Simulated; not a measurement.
System: rock-salt CaTe. Method: r²SCAN+SOC (plane waves, PAW).

Settings: plane-wave cutoff 560 eV, 10×10×10 k mesh, Fermi–Dirac smearing 0.01 eV, PAW data made under PBE.

Energies at three volumes about the minimum:

| V (Å³/atom) | E − E_lowest (meV/atom) |
|---|---|
| 31.812 | 1.68 |
| 32.461 | 0.00 |
| 33.110 | 1.56 |

Fit a parabola by hand: where is the minimum, what lattice constant follows, and what is the bulk modulus?

Slopes: (0.00 − 1.68)/(32.461 − 31.812) = -2.589 and (1.56 − 0.00)/(33.110 − 32.461) = 2.404 meV/Å³. Curvature E″ = 2 × (2.404 − (-2.589))/(33.110 − 31.812) = 7.693 meV/Å⁶. From the middle of the first interval, the slope vanishes at V0 = 32.1365 − (-2.589)/7.693 = 32.473 Å³/atom. B = V0 E″ = 32.473 × 7.693 meV/Å³ × 0.1602 GPa per meV/Å³ = 40.0 GPa. With 8 atoms in the cube, a = (8 × 32.473)^(1/3) = 6.381 Å. The full Birch–Murnaghan fit to all volumes gives V0 = 32.462 Å³/atom and B0 = 39.9 GPa.

Measured, for comparison: bulk modulus 41.8 GPa (temperature not stated, not corrected to a static lattice; as tabulated in Roshan et al. (2021), arXiv:2110.13857); lattice constant a 6.348 Å (room temperature, not corrected to a static lattice; as tabulated in Lucero et al. (2012), arXiv:1111.4515). Computed less measured: bulk modulus -4.5 % (against room or unstated temperature, where such soft solids are markedly softer).
